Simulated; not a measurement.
# BMe3 (C₃H₉B): a spread of methods and bases

Aim: run BMe3 (C₃H₉B) under a spread of inputs, and see what each costs and gives.

Computed with an electronic-structure code, Gaussian basis. Level: the settings change from run to run.

## (1) The geometry

The geometry comes from an earlier relaxation with r2SCAN-D4/def2-SVP; it is a stationary point, not always the lowest conformer.

13 atoms, charge 0, spin multiplicity 1.

Atoms are counted from 1 here; the program's logs count them from 0.

Bond lengths: B1–C2 1.575 Å, B1–C6 1.576 Å, B1–C10 1.575 Å, C2–H3 1.107 Å, C2–H4 1.106 Å, C2–H5 1.101 Å, C6–H7 1.106 Å, C6–H8 1.106 Å, C6–H9 1.101 Å, C10–H11 1.101 Å, C10–H12 1.106 Å, C10–H13 1.106 Å. Angles: C2–B1–C6 120.0°, C2–B1–C10 120.0°, C6–B1–C10 120.0°, B1–C2–H3 109.3°, B1–C2–H4 109.7°, B1–C2–H5 115.9°, H3–C2–H4 104.4°, H3–C2–H5 108.4°, H4–C2–H5 108.6°, B1–C6–H7 109.4°, B1–C6–H8 109.6°, B1–C6–H9 115.9°, H7–C6–H8 104.4°, H7–C6–H9 108.4°, H8–C6–H9 108.5°, B1–C10–H11 115.9°, B1–C10–H12 109.6°, B1–C10–H13 109.4° and more.

As a file:

```tsv
atom	x (Å)	y (Å)	z (Å)
B1	0.0000	0.0000	-0.0041
C2	1.5749	-0.0399	-0.0174
H3	1.9618	0.5114	0.8605
H4	1.9550	0.5267	-0.8878
H5	2.0297	-1.0425	-0.0259
C6	-0.7530	1.3839	-0.0019
H7	-1.4102	1.4430	0.8862
H8	-1.4474	1.4302	-0.8617
H9	-0.1124	2.2791	-0.0211
C10	-0.8219	-1.3440	0.0156
H11	-1.9175	-1.2366	0.0348
H12	-0.5138	-1.9542	0.8855
H13	-0.5453	-1.9571	-0.8627
```

## (2) CAM-B3LYP/def2-mTZVP

Options: charge -1, multiplicity 2, atoms shaken by 0.15 Å.

in.yaml reads:

```yaml
crystal:
  periodic: [false, false, false]
  atoms:
    - {symbol: B, position_ang: [-0.097287, -0.160874, -0.201667]}
    - {symbol: C, position_ang: [1.792743, -0.104593, 0.140476]}
    - {symbol: H, position_ang: [1.946285, 0.292583, 0.877574]}
    - {symbol: H, position_ang: [2.080360, 0.639832, -0.836138]}
    - {symbol: H, position_ang: [2.344594, -0.904145, -0.106063]}
    - {symbol: C, position_ang: [-0.672280, 1.353006, -0.190924]}
    - {symbol: H, position_ang: [-1.468542, 1.385306, 0.820549]}
    - {symbol: H, position_ang: [-1.541753, 1.374483, -0.945372]}
    - {symbol: H, position_ang: [0.109516, 2.423031, 0.113386]}
    - {symbol: C, position_ang: [-0.608485, -1.468150, -0.028906]}
    - {symbol: H, position_ang: [-2.120330, -0.967168, 0.253045]}
    - {symbol: H, position_ang: [-0.592490, -2.027411, 0.487075]}
    - {symbol: H, position_ang: [-0.690156, -2.160901, -0.808017]}
basis:
  gaussian: {orbitals: def2-mTZVP}
total_charge: -1
magnetization: {spin_polarized: true, initial_magnetization: 1}
hamiltonian: {xc: {name: CAM-B3LYP}}
```

On the command line:

```bash
$ dft run in.yaml --threads 4 --pin off --events-out ev --progress --plain --max-ram 3916MiB
```

The log of the run:

```text
Functional definition: CAM-B3LYP
  name "CAM-B3LYP"
  cite "Yanai, Tew & Handy, Chem. Phys. Lett. 393, 51 (2004) doi:10.1016/j.cplett.2004.06.011"
  cite "Iikura, Tsuneda, Yanai & Hirao, J. Chem. Phys. 115, 3540 (2001) doi:10.1063/1.1383587"
  cite "Becke, Phys. Rev. A 38, 3098 (1988) doi:10.1103/PhysRevA.38.3098"
  cite "Lee, Yang & Parr, Phys. Rev. B 37, 785 (1988) doi:10.1103/PhysRevB.37.785"
  cite "Vosko, Wilk & Nusair, Can. J. Phys. 58, 1200 (1980) doi:10.1139/p80-159"
  parameter alpha = 0.19
  parameter beta = 0.46
  parameter omega = 0.33/bohr
  parameter ac = 0.81
  # Exact exchange under (alpha + beta erf(omega r))/r, Becke's under what is left of 1/r.
  exchange = (1 - alpha - beta)*b88_x + beta*b88_x_sr(omega) + alpha*exact_x + beta*exact_x_lr(omega)
  correlation = (1 - ac)*vwn5_c + ac*lyp_c
1122 factors; their error is unknown
336 factors; integrals over basis functions are off by at most 1.4e-5 eV
mean field evaluation 1: about -3912.0029 eV, gradient 4.4e1 eV
mean field evaluation 2: about -3910.2896 eV, gradient 4.5e1 eV
mean field evaluation 4: about -3920.9272 eV, gradient 2.7e0 eV
mean field evaluation 8: about -3921.1731 eV, gradient 6.4e-1 eV
mean field evaluation 16: about -3921.1596 eV, gradient 1.3e-2 eV
mean field evaluation 32: about -3921.1596 eV, gradient 1.8e-5 eV
mean field -3921.15957726 eV, -144.0999566070 hartree, gradient 1.8e-5 eV, S^2 0.756844; 2 other end points of the search recorded, 0 dependent functions left out
reference -3921.15972293 eV, -144.0999619603 hartree; 17, 16 occupied and 86, 87 virtual orbitals, 1122 factors
Total energy: -3921.15972293 eV, -144.0999619603 hartree
```

Wall time 2.9 s (4 threads of Arm Neoverse V1, shared host).

⟨S²⟩ 0.757.

## (3) B97M-V/def2-TZVP

This run has charge -1, multiplicity 2, restricted open-shell orbitals, a grid of angular degree 23, the search for lower states set to full.

in.yaml reads:

```yaml
crystal:
  periodic: [false, false, false]
  atoms:
    - {symbol: B, position_ang: [-0.000034, -0.000039, -0.004060]}
    - {symbol: C, position_ang: [1.574854, -0.039945, -0.017350]}
    - {symbol: H, position_ang: [1.961799, 0.511416, 0.860509]}
    - {symbol: H, position_ang: [1.954988, 0.526692, -0.887793]}
    - {symbol: H, position_ang: [2.029736, -1.042547, -0.025936]}
    - {symbol: C, position_ang: [-0.752989, 1.383889, -0.001940]}
    - {symbol: H, position_ang: [-1.410170, 1.443022, 0.886217]}
    - {symbol: H, position_ang: [-1.447376, 1.430241, -0.861715]}
    - {symbol: H, position_ang: [-0.112375, 2.279130, -0.021064]}
    - {symbol: C, position_ang: [-0.821883, -1.343971, 0.015609]}
    - {symbol: H, position_ang: [-1.917504, -1.236579, 0.034792]}
    - {symbol: H, position_ang: [-0.513797, -1.954175, 0.885463]}
    - {symbol: H, position_ang: [-0.545259, -1.957135, -0.862722]}
basis:
  gaussian: {orbitals: def2-TZVP, final_grid: {core_spheres: 8, valence_spheres: 7, degree: 23}}
total_charge: -1
magnetization: {spin_polarized: false, initial_magnetization: 1}
hamiltonian: {xc: {name: B97M-V}}
scf: {lower_state_search: full}
```

The command is unchanged.

The log of the run, cut to the lines that bear on the results:

```text
Functional definition: B97M-V
  name "B97M-V"
  cite "Mardirossian & Head-Gordon, J. Chem. Phys. 142, 074111 (2015) doi:10.1063/1.4907719"
  cite "Becke, J. Chem. Phys. 107, 8554 (1997) doi:10.1063/1.475007"
  cite "Vydrov & Van Voorhis, J. Chem. Phys. 133, 244103 (2010) doi:10.1063/1.3521275"
  # Of w^i u^j: cxij and so on, Table III.
[...]
  gx(w, u) = cx00 + cx01*u + cx02*u^2 + (cx10 + cx11*u)*w
  gss(w, u) = css00 + css02*u^2 + css10*w + (css32*w^3 + css42*w^4)*u^2
  gos(w, u) = cos00 + cos01*u + cos03*u^3 + cos10*w + cos32*w^3*u^2
[...]
      + integral(e_c_pw_mod_opposite_spin*gos(b97_w_opposite, b97_u_opposite)) + vv10(b, c)
1105 factors; their error is unknown
[...]
mean field -3934.87858954 eV, -144.6041210092 hartree, gradient 2.6e-6 eV, S^2 0.750000; 15 other end points of the search recorded, 0 dependent functions left out
reference -3934.87868804 eV, -144.6041246289 hartree; 17, 16 occupied and 161, 162 virtual orbitals, 1105 factors
Total energy: -3934.87868804 eV, -144.6041246289 hartree
```

Wall time 51 s (4 threads of Arm Neoverse V1, shared host).

## (4) PBEsol/STO-3G

Options: unrestricted orbitals.

Changes to in.yaml since step 3:

```diff
@@ -17,6 +17,6 @@
 basis:
-  gaussian: {orbitals: def2-TZVP, final_grid: {core_spheres: 8, valence_spheres: 7, degree: 23}}
-total_charge: -1
-magnetization: {spin_polarized: false, initial_magnetization: 1}
-hamiltonian: {xc: {name: B97M-V}}
-scf: {lower_state_search: full}
+  gaussian: {orbitals: STO-3G}
+magnetization: {spin_polarized: true, initial_magnetization: 0}
+hamiltonian: {xc: {name: PBEsol}}
+scf: {omitted_lower_state_checks: [starts]}
+output: {forces: true}
```

Same command.

The log of the run, cut to the lines that bear on the results:

```text
Functional definition: PBEsol
  name "PBEsol"
  cite "Perdew et al., Phys. Rev. Lett. 100, 136406 (2008) doi:10.1103/PhysRevLett.100.136406"
  cite "Perdew, Burke & Ernzerhof, Phys. Rev. Lett. 77, 3865 (1996) doi:10.1103/PhysRevLett.77.3865"
  parent pbesol
[...]
391 factors; integrals over basis functions are off by at most 1.1e-4 eV
[...]
mean field -3863.66224581 eV, -141.9869686493 hartree, gradient 4.7e-6 eV, S^2 0.000000; 0 other end points of the search recorded, 0 dependent functions left out
[...]
reference -3863.66227186 eV, -141.9869696066 hartree; 16, 16 occupied and 13, 13 virtual orbitals, 391 factors
Total energy: -3863.66227186 eV, -141.9869696066 hartree
Atom 0 at    -0.000034    -0.000039    -0.004060 Å, force    -0.000201     0.001690     0.012855 eV/Å
Atom 1 at     1.574854    -0.039945    -0.017350 Å, force    -0.005755     0.155648     0.009671 eV/Å
[...]
Atom 4 at     2.029736    -1.042547    -0.025936 Å, force    -0.035793    -0.049820    -0.004741 eV/Å
Atom 5 at    -0.752989     1.383889    -0.001940 Å, force    -0.132789    -0.082801     0.006256 eV/Å
Atom 6 at    -1.410170     1.443022     0.886217 Å, force     0.013135     0.026371     0.081023 eV/Å
Atom 7 at    -1.447376     1.430241    -0.861715 Å, force     0.009253     0.026256    -0.086171 eV/Å
Atom 8 at    -0.112375     2.279130    -0.021064 Å, force     0.061180    -0.006229    -0.004295 eV/Å
Atom 9 at    -0.821883    -1.343971     0.015609 Å, force     0.136927    -0.075267    -0.004070 eV/Å
Atom 10 at    -1.917504    -1.236579     0.034792 Å, force    -0.023854     0.055471    -0.001225 eV/Å
Atom 11 at    -0.513797    -1.954175     0.885463 Å, force    -0.026448    -0.000420     0.080991 eV/Å
Atom 12 at    -0.545259    -1.957135    -0.862722 Å, force    -0.031737    -0.006193    -0.083838 eV/Å
Dipole moment:     0.000019    -0.000028     0.001560 e Å
Checks for a lower state left out: starts
```

Wall time 0.7 s (4 threads of Arm Neoverse V1, shared host).

Largest force 0.157 eV/Å, dipole 0.01 D, ⟨S²⟩ 0.000.

## (5) PBE0/def2-TZVP

This run has coordinates scaled by 1.25.

in.yaml reads:

```yaml
crystal:
  periodic: [false, false, false]
  atoms:
    - {symbol: B, position_ang: [-0.000042, -0.000049, -0.005075]}
    - {symbol: C, position_ang: [1.968568, -0.049931, -0.021688]}
    - {symbol: H, position_ang: [2.452249, 0.639271, 1.075636]}
    - {symbol: H, position_ang: [2.443735, 0.658366, -1.109741]}
    - {symbol: H, position_ang: [2.537171, -1.303184, -0.032419]}
    - {symbol: C, position_ang: [-0.941236, 1.729862, -0.002425]}
    - {symbol: H, position_ang: [-1.762712, 1.803777, 1.107772]}
    - {symbol: H, position_ang: [-1.809220, 1.787802, -1.077144]}
    - {symbol: H, position_ang: [-0.140469, 2.848912, -0.026330]}
    - {symbol: C, position_ang: [-1.027354, -1.679964, 0.019511]}
    - {symbol: H, position_ang: [-2.396880, -1.545723, 0.043489]}
    - {symbol: H, position_ang: [-0.642247, -2.442719, 1.106828]}
    - {symbol: H, position_ang: [-0.681574, -2.446419, -1.078402]}
basis:
  gaussian: {orbitals: def2-TZVP}
hamiltonian: {xc: {name: PBE0}}
scf: {omitted_lower_state_checks: [starts]}
output: {forces: true}
```

Launched as before.

The log of the run, cut to the lines that bear on the results:

```text
Functional definition: PBE0
  name "PBE0"
  cite "Adamo & Barone, J. Chem. Phys. 110, 6158 (1999) doi:10.1063/1.478522"
  cite "Perdew, Burke & Ernzerhof, Phys. Rev. Lett. 77, 3865 (1996) doi:10.1103/PhysRevLett.77.3865"
  parent pbe
[...]
1105 factors; their error is unknown
[...]
mean field -3919.83663999 eV, -144.0513395590 hartree, gradient 2.3e-5 eV, S^2 0.000000; 0 other end points of the search recorded, 0 dependent functions left out
[...]
reference -3919.83668130 eV, -144.0513410772 hartree; 16, 16 occupied and 162, 162 virtual orbitals, 1105 factors
Total energy: -3919.83668130 eV, -144.0513410772 hartree
Atom 0 at    -0.000042    -0.000049    -0.005075 Å, force     0.000309     0.000080     0.028427 eV/Å
Atom 1 at     1.968568    -0.049931    -0.021688 Å, force     0.902629     0.641744     0.029840 eV/Å
[...]
Atom 4 at     2.537171    -1.303184    -0.032419 Å, force    -2.015077     4.224871     0.034058 eV/Å
Atom 5 at    -0.941236     1.729862    -0.002425 Å, force    -1.007286     0.461886     0.031981 eV/Å
Atom 6 at    -1.762712     1.803777     1.107772 Å, force     2.771144    -0.259084    -3.627438 eV/Å
Atom 7 at    -1.809220     1.787802    -1.077144 Å, force     2.927205    -0.207459     3.510531 eV/Å
Atom 8 at    -0.140469     2.848912    -0.026330 Å, force    -2.650276    -3.857502     0.078693 eV/Å
Atom 9 at    -1.027354    -1.679964     0.019511 Å, force     0.104437    -1.102588    -0.010780 eV/Å
Atom 10 at    -2.396880    -1.545723     0.043489 Å, force     4.665982    -0.367653    -0.082364 eV/Å
Atom 11 at    -0.642247    -2.442719     1.106828 Å, force    -1.286735     2.580242    -3.553016 eV/Å
Atom 12 at    -0.681574    -2.446419    -1.078402 Å, force    -1.159859     2.588135     3.586513 eV/Å
Dipole moment:     0.000030    -0.000031     0.000103 e Å
Checks for a lower state left out: starts
```

Wall time 2.1 s (4 threads of Arm Neoverse V1, shared host).

Largest force 4.681 eV/Å, dipole 0.00 D.

## (6) All runs side by side

```tsv
level	charge	multiplicity	geometry	functions	energy (eV)	time
CAM-B3LYP/def2-mTZVP	-1	2	shaken	103	-3921.160	2.9 s
B97M-V/def2-TZVP	-1	2	relaxed	178	-3934.879	51 s
PBEsol/STO-3G	0	1	relaxed	29	-3863.662	0.7 s
PBE0/def2-TZVP	0	1	scaled	178	-3919.837	2.1 s
```

## (7) Outcome

| quantity | value |
| --- | --- |
| runs | 4 |
| quickest | PBEsol/STO-3G, 0.7 s |
| slowest | B97M-V/def2-TZVP, 51 s |

**Reading.** The runs differ in state or geometry as well as level, so their energies can't be set against each other. B97M-V/def2-TZVP took 72 times as long as PBEsol/STO-3G. The jobs differ in tasks and options as well as level. At the r2SCAN-D4/def2-SVP geometry and in the same state, the sound runs without point charges leave forces up to 0.16 eV/Å (PBEsol/STO-3G), against 4.7 eV/Å where the atoms were moved.
